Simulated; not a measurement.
# SiN (doublet): the correlation ladder at distance Si1–N2 = 5.367 Å, cc-pVDZ

Aim: climb from Hartree-Fock through coupled cluster and multireference methods for SiN (doublet) at one geometry and basis, and see what each rung misses.

The runs use an electronic-structure code, Gaussian basis; cc-pVDZ, core rule «outside noble gas», up to 6 orbitals frozen.

Plan: UHF; CCSD(T) on ROHF; CCSD(T) on UHF; BCCD(T) on ROHF; CISD; CCSDT(Q) on UHF; CASSCF and MRCISD+Q, 3 electrons in 3 orbitals; CASSCF and NEVPT2, 3 electrons in 3 orbitals; CASSCF and MRCISD+Q, 9 electrons in 8 orbitals; CASSCF and NEVPT2, 9 electrons in 8 orbitals.

24 further runs of the same task are left out: 6 for a known fault of the program, 14 that didn't finish, 4 set aside as unsound or not needed.

### 1 What is computed

The geometry derives from a PBE0/def2-TZVP stationary point (not a proven minimum). One bond is set to the value named and the two fragments are kept rigid.

2 atoms, charge 0, spin multiplicity 2.

Atoms are counted from 1 here; the program's logs count them from 0.

No contacts short enough for the rule that draws bonds.

In the tables R marks a restricted open-shell determinant and U an unrestricted one; 'pair' is the active space of 3 electrons in 3 orbitals; 'valence' is the active space of 9 electrons in 8 orbitals; energies count from the table's Hartree-Fock row.

### 2 UHF

Contents of in.yaml:

```yaml
crystal:
  periodic: [false, false, false]
  atoms:
    - {symbol: Si, position_ang: [0.000000, 0.000000, 0.000000]}
    - {symbol: N, position_ang: [0.000000, 0.000000, 5.367000]}
basis:
  gaussian: {orbitals: cc-pVDZ}
magnetization: {spin_polarized: true, initial_magnetization: 1}
hamiltonian: {xc: hf}
output: {orbitals: {seedname: orbitals}}
```

Run with:

```sh
dft run in.yaml --threads 1 --pin off --events-out ev --progress --plain --max-ram 2393MiB
```

The log of the run:

```text
Functional definition: HF
  name "HF"
  cite "Fock, Z. Phys. 61, 126 (1930) doi:10.1007/BF01340294"
  parent pbe
  exchange = exact_x
  correlation = 0
321 factors; integrals over basis functions are off by at most 1.2e-4 eV
mean field evaluation 1: about -9303.9165 eV, gradient 3.6e1 eV
mean field evaluation 2: about -9303.9185 eV, gradient 3.6e1 eV
mean field evaluation 4: about -9306.5268 eV, gradient 2.9e1 eV
mean field evaluation 8: about -9306.5267 eV, gradient 2.9e1 eV
mean field evaluation 16: about -9340.0683 eV, gradient 2.8e-1 eV
mean field evaluation 32: about -9340.0691 eV, gradient 6.2e-2 eV
mean field evaluation 64: about -9340.0690 eV, gradient 7.6e-2 eV
mean field evaluation 96: about -9337.2811 eV, gradient 1.3e1 eV
mean field evaluation 128: about -9338.3813 eV, gradient 8.2e-1 eV
mean field evaluation 160: about -9338.0380 eV, gradient 7.9e-1 eV
mean field -9340.06925450 eV, -343.2412141767 hartree, gradient 3.6e-6 eV, S^2 2.764833; 3 other end points of the search recorded, 0 dependent functions left out
reference -9340.06925450 eV, -343.2412141767 hartree; 11, 10 occupied and 21, 22 virtual orbitals, 321 factors
Total energy: -9340.06925450 eV, -343.2412141767 hartree
```

Run time: 0.6 s. Hardware: 1 thread of Arm Neoverse V1, shared host.

From the report: ⟨S²⟩ of the determinant 2.765 (pure doublet: 0.75). The determinant is far from a pure spin state, so its energy mixes those of several spin states (harmless only where they are near-degenerate, as at dissociation).

### 3 CCSD(T) on ROHF

Contents of in.yaml:

```yaml
crystal:
  periodic: [false, false, false]
  atoms:
    - {symbol: Si, position_ang: [0.000000, 0.000000, 0.000000]}
    - {symbol: N, position_ang: [0.000000, 0.000000, 5.367000]}
basis:
  gaussian: {orbitals: cc-pVDZ}
magnetization: {spin_polarized: false, initial_magnetization: 1}
correlation: {method: ccsd_t, electrons: outside_noble_gas}
output: {forces: true}
```

Launched as before.

The log of the run, shortened:

```text
Functional definition: HF
  name "HF"
  cite "Fock, Z. Phys. 61, 126 (1930) doi:10.1007/BF01340294"
  parent pbe
[...]
321 factors; integrals over basis functions are off by at most 1.2e-4 eV
[...]
mean field -9334.48101619 eV, -343.0358502064 hartree, gradient 1.5e-6 eV, S^2 0.750000; 35 other end points of the search recorded, 0 dependent functions left out
[...]
determinant -9334.48101619 eV, -343.0358502064 hartree, with singles and doubles -9339.89357863 eV, -343.2347582073 hartree
determinant -9334.47336100 eV, -343.0355688835 hartree, with singles and doubles -9339.90869146 eV, -343.2353135937 hartree
determinant -9334.47055487 eV, -343.0354657600 hartree, with singles and doubles -9339.90697213 eV, -343.2352504094 hartree
determinant -9334.46449717 eV, -343.0352431436 hartree, with singles and doubles -9339.90284352 eV, -343.2350986858 hartree
[...]
unrestricted determinant -9340.06925450 eV, -343.2412141767 hartree, S^2 2.7648
6 core orbitals not correlated: weight in the atoms' cores, before any rotation towards them, 1.000 or more for the frozen orbitals, at most 0.000 for the correlated occupied ones
reference -9327.28075685 eV, -342.7712455562 hartree; 5, 4 occupied and 21, 22 virtual orbitals, 321 factors
second order -31.10638781 eV of doubles, -0.14535478 eV of singles
cycle   1  -16.88220034 eV  change   -2.3e-6 eV  update   7.9e-7
[...]
cycle   7  -16.88219579 eV  change    2.0e-7 eV  update   1.5e-7
perturbative correction -0.52878507 eV, -0.0194324929 hartree
WARN: the results are in doubt because among natural orbitals full CI differs from the method by +0.099 eV
[...]
Total energy: -9344.69173771 eV, -343.4110873013 hartree
Atom 0 at     0.000000     0.000000     0.000000 Å, force    -0.000000    -0.000000    -0.038888 eV/Å
Atom 1 at     0.000000     0.000000     5.367000 Å, force     0.000000     0.000000     0.038888 eV/Å
Dipole moment:     0.000000     0.000000    -0.202907 e Å
In doubt: among natural orbitals full CI differs from the method by +0.099 eV
```

It took 11 s on 1 thread of Arm Neoverse V1, shared host.

From the report: correlation -17.4110 eV; T1 0.481; largest double amplitude 0.12. Mind the lines of doubt at the end of the log.

### 4 CCSD(T) on UHF

Edit in.yaml of step 3 so:

```diff
@@ -7,3 +7,3 @@
   gaussian: {orbitals: cc-pVDZ}
-magnetization: {spin_polarized: false, initial_magnetization: 1}
+magnetization: {spin_polarized: true, initial_magnetization: 1}
 correlation: {method: ccsd_t, electrons: outside_noble_gas}
```

Same command.

The log of the run, shortened:

```text
Functional definition: HF
  name "HF"
  cite "Fock, Z. Phys. 61, 126 (1930) doi:10.1007/BF01340294"
  parent pbe
[...]
321 factors; integrals over basis functions are off by at most 1.2e-4 eV
[...]
mean field -9340.06925450 eV, -343.2412141767 hartree, gradient 6.6e-6 eV, S^2 2.764833; 25 other end points of the search recorded, 0 dependent functions left out
determinant -9340.06925450 eV, -343.2412141767 hartree, with singles and doubles -9344.17297782 eV, -343.3920232270 hartree
determinant -9340.06909344 eV, -343.2412082576 hartree, with singles and doubles -9344.17246390 eV, -343.3920043408 hartree
determinant -9338.40593012 eV, -343.1800881331 hartree, with singles and doubles -9343.16020566 eV, -343.3548045365 hartree
determinant -9338.40585975 eV, -343.1800855470 hartree, with singles and doubles -9343.16264915 eV, -343.3548943330 hartree
[...]
determinant -9340.06909344 eV, -343.2412082576 hartree, with singles and doubles -9344.17272010 eV, -343.3920137560 hartree
6 core orbitals not correlated: weight in the atoms' cores, before any rotation towards them, 1.000 or more for the frozen orbitals, at most 0.000 for the correlated occupied ones
reference -9340.06925450 eV, -343.2412141767 hartree; 5, 4 occupied and 21, 22 virtual orbitals, 321 factors
second order -3.14874281 eV of doubles, -0.00000000 eV of singles
cycle   1  -4.10375033 eV  change   -9.9e-7 eV  update   4.6e-6
[...]
cycle   4  -4.10375152 eV  change  -6.5e-10 eV  update  8.3e-10
perturbative correction -0.04428306 eV, -0.0016273723 hartree
[...]
Total energy: -9344.21728908 eV, -343.3936516358 hartree
Atom 0 at     0.000000     0.000000     0.000000 Å, force     0.000000    -0.000000     0.003148 eV/Å
Atom 1 at     0.000000     0.000000     5.367000 Å, force     0.000000    -0.000000    -0.003148 eV/Å
Dipole moment:    -0.000000     0.000000    -0.001322 e Å
```

Run time: 6.5 s. Hardware: 1 thread of Arm Neoverse V1, shared host.

From the report: ⟨S²⟩ of the determinant 2.765 (pure doublet: 0.75); correlation -4.1480 eV; T1 0.007; largest double amplitude 0.11. The determinant is far from a pure spin state, so its energy mixes those of several spin states (harmless only where they are near-degenerate, as at dissociation).

### 5 BCCD(T) on ROHF

Contents of in.yaml:

```yaml
crystal:
  periodic: [false, false, false]
  atoms:
    - {symbol: Si, position_ang: [0.000000, 0.000000, 0.000000]}
    - {symbol: N, position_ang: [0.000000, 0.000000, 5.367000]}
basis:
  gaussian: {orbitals: cc-pVDZ}
magnetization: {spin_polarized: false, initial_magnetization: 1}
correlation: {method: bccd_t, electrons: outside_noble_gas}
```

Same command.

The log of the run, shortened:

```text
Functional definition: HF
  name "HF"
  cite "Fock, Z. Phys. 61, 126 (1930) doi:10.1007/BF01340294"
  parent pbe
[...]
321 factors; integrals over basis functions are off by at most 1.2e-4 eV
[...]
mean field -9334.48101619 eV, -343.0358502064 hartree, gradient 1.5e-6 eV, S^2 0.750000; 35 other end points of the search recorded, 0 dependent functions left out
[...]
determinant -9334.48101619 eV, -343.0358502064 hartree, with singles and doubles -9339.89357863 eV, -343.2347582073 hartree
determinant -9334.47336100 eV, -343.0355688835 hartree, with singles and doubles -9339.90869146 eV, -343.2353135937 hartree
determinant -9334.47055487 eV, -343.0354657600 hartree, with singles and doubles -9339.90697213 eV, -343.2352504094 hartree
determinant -9334.46449717 eV, -343.0352431436 hartree, with singles and doubles -9339.90284352 eV, -343.2350986858 hartree
[...]
determinant -9334.44352495 eV, -343.0344724289 hartree, with singles and doubles -9339.97995623 eV, -343.2379325257 hartree
determinant -9327.28075685 eV, -342.7712455562 hartree, with singles and doubles -9344.16295484 eV, -343.3916548893 hartree
unrestricted determinant -9340.06925450 eV, -343.2412141767 hartree, S^2 2.7648
6 core orbitals not correlated: weight in the atoms' cores, before any rotation towards them, 1.000 or more for the frozen orbitals, at most 0.000 for the correlated occupied ones
reference -9327.28075685 eV, -342.7712455562 hartree; 5, 4 occupied and 21, 22 virtual orbitals, 321 factors
second order -31.10638781 eV of doubles, -0.14535478 eV of singles
cycle   1  -18.95466322 eV  change    -2.1e0 eV  update   1.8e-1
[...]
cycle  19  -16.88713885 eV  change    1.3e-7 eV  update   5.4e-7
perturbative correction -0.04573448 eV, -0.0016807113 hartree
WARN: these amplitudes may be one of several solutions (largest doubles amplitude 0.11, level shift 13.17 eV)
Total energy: -9344.21363018 eV, -343.3935171736 hartree
```

It took 11 s on 1 thread of Arm Neoverse V1, shared host.

From the report: correlation -16.9329 eV; largest double amplitude 0.11. The report flags that the cluster equations may have other roots.

### 6 CISD

Edit in.yaml of step 5 so:

```diff
@@ -8,2 +8,2 @@
 magnetization: {spin_polarized: false, initial_magnetization: 1}
-correlation: {method: bccd_t, electrons: outside_noble_gas}
+correlation: {active_space: {ras: {orbitals: [4, 1, 21], electrons: 9, max_holes: 2, max_particles: 2}, fixed_orbitals: true}}
```

Same command.

The log of the run, shortened:

```text
Functional definition: HF
  name "HF"
  cite "Fock, Z. Phys. 61, 126 (1930) doi:10.1007/BF01340294"
  parent pbe
[...]
321 factors; integrals over basis functions are off by at most 1.2e-4 eV
[...]
mean field -9334.48101619 eV, -343.0358502064 hartree, gradient 1.5e-6 eV, S^2 0.750000; 33 other end points of the search recorded, 0 dependent functions left out
reference -9334.48101619 eV, -343.0358502064 hartree; 11, 10 occupied and 21, 22 virtual orbitals, 321 factors
state -9340.09996045 eV, -343.2423425994 hartree
Total energy: -9340.09996045 eV, -343.2423425994 hartree
```

It took 2.9 s on 1 thread of Arm Neoverse V1, shared host.

From the report: 4,328 determinants.

[end of part 1 of 2]
